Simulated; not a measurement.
# The cluster PbI2+ (doublet): a spread of methods and bases

How do the results and run time of the cluster PbI2+ (doublet) respond when the settings are drawn wide?

The runs use an electronic-structure code, Gaussian basis; the settings change from run to run.

1 further run of the same task is left out (set aside as unsound or not needed). Runs told in other sessions of the task aren't counted.

## Step 1: The relaxed structure

The geometry comes from an earlier relaxation with PBE0-D4/def2-SVP; it is a stationary point. Pb, I take a core potential in def2 sets; no spin-orbit term is included.

3 atoms, charge 1, spin multiplicity 2.

Atoms are counted from 1 here; the program's logs count them from 0.

Bond lengths: Pb1–I2 2.892 Å, Pb1–I3 2.892 Å, I2–I3 3.334 Å. Angles: I2–Pb1–I3 70.4°, Pb1–I2–I3 54.8°, Pb1–I3–I2 54.8°.

## Step 2: r2SCAN50/def2-SVP

This run has multiplicity 4, atoms shaken by 0.08 Å, D3(BJ) dispersion.

Contents of in.yaml:

```yaml
crystal:
  periodic: [false, false, false]
  atoms:
    - {symbol: Pb, position_ang: [1.560112, -0.425132, 0.475945]}
    - {symbol: I, position_ang: [-0.795674, -1.520553, -0.774110]}
    - {symbol: I, position_ang: [-0.600826, 1.704880, 0.251236]}
basis:
  gaussian: {orbitals: def2-SVP}
total_charge: 1
magnetization: {spin_polarized: true, initial_magnetization: 3}
hamiltonian: {xc: {name: r2SCAN50}, dispersion: d3bj}
scf: {omitted_lower_state_checks: [starts]}
output: {forces: true}
```

The run is started by

```sh
$ dft run in.yaml --threads 4 --pin off --events-out ev --progress --plain --max-ram 3916MiB
```

The log of the run:

```text
Warning: the engine holds no damping parameters fitted to this dispersion correction and functional, so the run takes those fitted to r2scan50 beside the three-body term, which d3bj leaves out (hamiltonian.dispersion, under Limitations)
Functional definition: r2SCAN50
  name "r2SCAN50"
  cite "Bursch, Neugebauer, Ehlert & Grimme, J. Chem. Phys. 156, 134105 (2022) doi:10.1063/5.0086040"
  cite "Furness, Kaplan, Ning, Perdew & Sun, J. Phys. Chem. Lett. 11, 8208 (2020) doi:10.1021/acs.jpclett.0c02405"
  cite "Furness, Kaplan, Ning, Perdew & Sun, J. Phys. Chem. Lett. 11, 9248 (2020) doi:10.1021/acs.jpclett.0c03077"
  parent r2scan
  parameter a = 0.5
  parameter k0 = 0.174
  parameter k1 = 0.065
  parameter a1 = 4.9479
  exchange = (1 - a)*r2scan_x(k0 = k0, k1 = k1, a1 = a1) + a*exact_x
  correlation = r2scan_c
these checks for a lower state are left out or cut short: starts
1017 factors; integrals over basis functions are off by at most 1.5e-4 eV
mean field evaluation 1: about -21444.0216 eV, gradient 7.2e0 eV
mean field evaluation 2: about -21444.2259 eV, gradient 4.9e0 eV
mean field evaluation 4: about -21444.3852 eV, gradient 7.0e-1 eV
mean field evaluation 8: about -21444.4850 eV, gradient 5.7e-1 eV
mean field evaluation 16: about -21444.6712 eV, gradient 9.0e-4 eV
mean field -21444.67122146 eV, -788.0771316686 hartree, gradient 6.9e-6 eV, S^2 3.764793; 0 other end points of the search recorded, 0 dependent functions left out
the calculation of the forces begins
reference -21444.67122801 eV, -788.0771319091 hartree; 37, 34 occupied and 41, 44 virtual orbitals, 1017 factors
Total energy: -21444.73004554 eV, -788.0792934135 hartree
Atom 0 at     1.560112    -0.425132     0.475945 Å, force     1.566449    -0.185829     0.562337 eV/Å
Atom 1 at    -0.795674    -1.520553    -0.774110 Å, force    -0.925997    -0.265597    -0.442842 eV/Å
Atom 2 at    -0.600826     1.704880     0.251236 Å, force    -0.640451     0.451426    -0.119495 eV/Å
Dipole moment:     0.002991     0.231117     0.069150 e Å
Checks for a lower state left out: starts
```

It took 3.1 s on 4 threads of INTEL XEON PLATINUM 8581C at 2.30GHz, shared host.

Largest force 1.675 eV/Å, ⟨S²⟩ 3.765.

## Step 3: PBEsol/def2-mTZVPP

This run has charge 0, multiplicity 1, atoms shaken by 0.15 Å, the search for lower states set to light.

Contents of in.yaml:

```yaml
crystal:
  periodic: [false, false, false]
  atoms:
    - {symbol: Pb, position_ang: [1.454454, -0.368252, 0.379571]}
    - {symbol: I, position_ang: [-0.768383, -1.269464, -0.671465]}
    - {symbol: I, position_ang: [-0.518526, 1.612552, 0.522061]}
basis:
  gaussian: {orbitals: def2-mTZVPP}
hamiltonian: {xc: {name: PBEsol}}
scf: {lower_state_search: light}
output: {forces: true}
```

The command is unchanged.

The log of the run:

```text
Functional definition: PBEsol
  name "PBEsol"
  cite "Perdew et al., Phys. Rev. Lett. 100, 136406 (2008) doi:10.1103/PhysRevLett.100.136406"
  cite "Perdew, Burke & Ernzerhof, Phys. Rev. Lett. 77, 3865 (1996) doi:10.1103/PhysRevLett.77.3865"
  parent pbesol
  exchange = pbesol_x
  correlation = pbesol_c
980 factors; their error is unknown
mean field evaluation 1: about -21425.6593 eV, gradient 1.7e1 eV
mean field evaluation 2: about -21401.3120 eV, gradient 7.2e1 eV
mean field evaluation 4: about -21426.7949 eV, gradient 4.9e0 eV
mean field evaluation 8: about -21426.8696 eV, gradient 1.4e-1 eV
mean field evaluation 16: about -21426.8696 eV, gradient 3.3e-5 eV
mean field evaluation 32: about -21416.7907 eV, gradient 3.2e1 eV
mean field -21426.86959635 eV, -787.4229340122 hartree, gradient 3.2e-5 eV, S^2 0.000000; 3 other end points of the search recorded, 0 dependent functions left out
the calculation of the forces begins
reference -21426.86963002 eV, -787.4229352494 hartree; 36, 36 occupied and 72, 72 virtual orbitals, 980 factors
Total energy: -21426.86963002 eV, -787.4229352494 hartree
Atom 0 at     1.454454    -0.368252     0.379571 Å, force     1.453495     0.706365     0.732538 eV/Å
Atom 1 at    -0.768383    -1.269464    -0.671465 Å, force    -1.770122    -3.317046    -1.842233 eV/Å
Atom 2 at    -0.518526     1.612552     0.522061 Å, force     0.316627     2.610681     1.109695 eV/Å
Dipole moment:     0.726418    -0.306168     0.111175 e Å
```

It took 1.1 s on 4 threads of INTEL XEON PLATINUM 8581C at 2.30GHz, shared host.

Largest force 4.187 eV/Å, dipole 3.82 D.

## Step 4: PBE0/def2-TZVP

This run has coordinates scaled by 1.12, relativity set to scalar.

Contents of in.yaml:

```yaml
crystal:
  periodic: [false, false, false]
  atoms:
    - {symbol: Pb, position_ang: [1.663825, -0.338652, 0.480642]}
    - {symbol: I, position_ang: [-1.001661, -1.575483, -0.882186]}
    - {symbol: I, position_ang: [-0.662164, 1.914135, 0.401544]}
basis:
  gaussian: {orbitals: def2-TZVP}
total_charge: 1
magnetization: {spin_polarized: true, initial_magnetization: 1}
hamiltonian: {xc: {name: PBE0}, pseudopotentials: {relativity: scalar}}
output: {forces: true}
```

The command is unchanged.

The log of the run:

```text
Functional definition: PBE0
  name "PBE0"
  cite "Adamo & Barone, J. Chem. Phys. 110, 6158 (1999) doi:10.1063/1.478522"
  cite "Perdew, Burke & Ernzerhof, Phys. Rev. Lett. 77, 3865 (1996) doi:10.1103/PhysRevLett.77.3865"
  parent pbe
  parameter a = 0.25
  parameter kappa = 0.804
  parameter beta = 0.06672455060314922
  exchange = (1 - a)*pbe_x(kappa = kappa, mu = beta*pi^2/3) + a*exact_x
  correlation = pbe_c(beta = beta)
1266 factors; their error is unknown
mean field evaluation 1: about -21441.5734 eV, gradient 2.0e1 eV
mean field evaluation 2: about -21401.4400 eV, gradient 7.2e1 eV
mean field evaluation 4: about -21444.7666 eV, gradient 4.3e0 eV
mean field evaluation 8: about -21444.8502 eV, gradient 6.5e-2 eV
mean field evaluation 16: about -21445.4501 eV, gradient 5.5e-4 eV
mean field evaluation 32: about -21445.4377 eV, gradient 1.0e0 eV
mean field -21445.45005613 eV, -788.1057533145 hartree, gradient 1.3e-5 eV, S^2 0.760363; 5 other end points of the search recorded, 0 dependent functions left out
the calculation of the forces begins
reference -21445.45008509 eV, -788.1057543788 hartree; 36, 35 occupied and 114, 115 virtual orbitals, 1266 factors
Total energy: -21445.45008509 eV, -788.1057543788 hartree
Relativity: scalar
Atom 0 at     1.663825    -0.338652     0.480642 Å, force    -2.167909     0.441288    -0.626249 eV/Å
Atom 1 at    -1.001661    -1.575483    -0.882186 Å, force     1.195234     0.923426     0.733986 eV/Å
Atom 2 at    -0.662164     1.914135     0.401544 Å, force     0.972676    -1.364714    -0.107737 eV/Å
Dipole moment:     1.077298    -0.219284     0.311203 e Å
```

Run time: 3.6 s. Hardware: 4 threads of INTEL XEON PLATINUM 8581C at 2.30GHz, shared host; peak memory 0.57 GiB.

Largest force 2.299 eV/Å, ⟨S²⟩ 0.760.

## Step 5: revPBE/def2-SVPD

This run has high accuracy.

Contents of in.yaml:

```yaml
crystal:
  periodic: [false, false, false]
  atoms:
    - {symbol: Pb, position_ang: [1.485558, -0.302368, 0.429144]}
    - {symbol: I, position_ang: [-0.894341, -1.406681, -0.787666]}
    - {symbol: I, position_ang: [-0.591218, 1.709049, 0.358521]}
basis:
  gaussian: {orbitals: def2-SVPD}
total_charge: 1
magnetization: {spin_polarized: true, initial_magnetization: 1}
hamiltonian: {xc: {name: revPBE}}
accuracy: high
scf: {omitted_lower_state_checks: [starts]}
output: {forces: true}
```

Same command.

The log of the run:

```text
Functional definition: revPBE
  name "revPBE"
  cite "Zhang & Yang, Phys. Rev. Lett. 80, 890 (1998) doi:10.1103/PhysRevLett.80.890"
  cite "Perdew, Burke & Ernzerhof, Phys. Rev. Lett. 77, 3865 (1996) doi:10.1103/PhysRevLett.77.3865"
  parameter kappa = 1.245
  parameter beta = 0.06672455060314922
  exchange = pbe_x(kappa = kappa, mu = beta*pi^2/3)
  correlation = pbe_c(beta = beta)
these checks for a lower state are left out or cut short: starts
2381 factors; integrals over basis functions are off by at most 3.1e-9 eV
mean field evaluation 1: about -21446.5633 eV, gradient 1.9e1 eV
mean field evaluation 2: about -21411.5910 eV, gradient 6.3e1 eV
mean field evaluation 4: about -21449.3544 eV, gradient 4.1e0 eV
mean field evaluation 8: about -21449.4811 eV, gradient 1.6e-1 eV
mean field evaluation 16: about -21449.4813 eV, gradient 3.4e-5 eV
mean field -21449.48129021 eV, -788.2538984345 hartree, gradient 1.9e-8 eV, S^2 0.752668; 0 other end points of the search recorded, 0 dependent functions left out
the calculation of the forces begins
reference -21449.48129654 eV, -788.2538986671 hartree; 36, 35 occupied and 66, 67 virtual orbitals, 2381 factors
Total energy: -21449.48129654 eV, -788.2538986671 hartree
Atom 0 at     1.485558    -0.302368     0.429144 Å, force     0.411599    -0.083921     0.118853 eV/Å
Atom 1 at    -0.894341    -1.406681    -0.787666 Å, force    -0.236122    -0.270782    -0.174438 eV/Å
Atom 2 at    -0.591218     1.709049     0.358521 Å, force    -0.175477     0.354703     0.055585 eV/Å
Dipole moment:     0.613638    -0.124890     0.177269 e Å
Checks for a lower state left out: starts
```

Wall time 3.6 s (4 threads of INTEL XEON PLATINUM 8581C at 2.30GHz, shared host).

Largest force 0.437 eV/Å, ⟨S²⟩ 0.753.

## Step 6: All runs side by side

```csv
level,charge,multiplicity,geometry,functions,energy (eV),time
r2SCAN50/def2-SVP,1,4,shaken,78,-21444.730,3.1 s
PBEsol/def2-mTZVPP,0,1,shaken,108,-21426.870,1.1 s
PBE0/def2-TZVP,1,2,scaled,150,-21445.450,3.6 s
revPBE/def2-SVPD,1,2,relaxed,102,-21449.481,3.6 s
```

## Step 7: Results

| quantity | value |
| --- | --- |
| runs | 4 |
| quickest | PBEsol/def2-mTZVPP, 1.1 s |
| slowest | revPBE/def2-SVPD, 3.6 s |

In words: The runs differ in state or geometry as well as level, so their energies can't be set against each other. Run time spans a factor of 3, from PBEsol/def2-mTZVPP to revPBE/def2-SVPD. The jobs differ in tasks and options as well as level. At the PBE0-D4/def2-SVP geometry and in the same state, the sound runs without point charges leave forces up to 0.44 eV/Å (revPBE/def2-SVPD), against 2.3 eV/Å where the atoms were moved.

Hardware used for the timed runs behind this: 4 threads of Intel Xeon Platinum 8581C. The machines were shared, and the program was a development build.
